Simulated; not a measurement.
In the unnamed program at the PBE level (PAW), CdIn$_{2}$Te$_{4}$ in the tetragonal phase (I-4; Cd on 2a, In on 2b, In on 2c, Te on 8g) relaxes to a = 6.408 Å, c = 12.700 Å. Cd has 4 nearest neighbours from 2.88 Å (tetrahedral); In on 2b has 4 nearest neighbours from 2.85 Å (tetrahedral); In on 2c has 4 nearest neighbours from 2.85 Å (tetrahedral); Te has 3 nearest neighbours from 2.85 Å (trigonal pyramidal). Against the elements it lies at -0.38 eV/atom, with no fitted shifts.

It is gapped at this level: 0.84 eV (direct). The valence maximum lies at Γ and the conduction minimum at Γ. Electrons at the band edge weigh 0.089, 0.089, 0.12 mₑ (principal values).

The bulk modulus is 20.8 GPa.

Measured, for comparison: gap (eV) 1.26 [temperature not stated; as given in Sangtae Kim, Miso Lee, Changho Hong et al., Scientific Data (2020), doi:10.1038/s41597-020-00723-8] against 0.84 (no spin–orbit coupling). The calculation is for a static lattice.

The workflow started from an entry of the Crystallography Open Database (COD). Its standing as an ambient phase is unchecked. The cell was relaxed with PBE under the symmetry of its start; its stability against distortions is not shown here. The references are the lowest solids computed at this level, not always the standard phases. Spin–orbit coupling is left out wherever it is not named.

Potentials: the later of the program's two PAW sets.
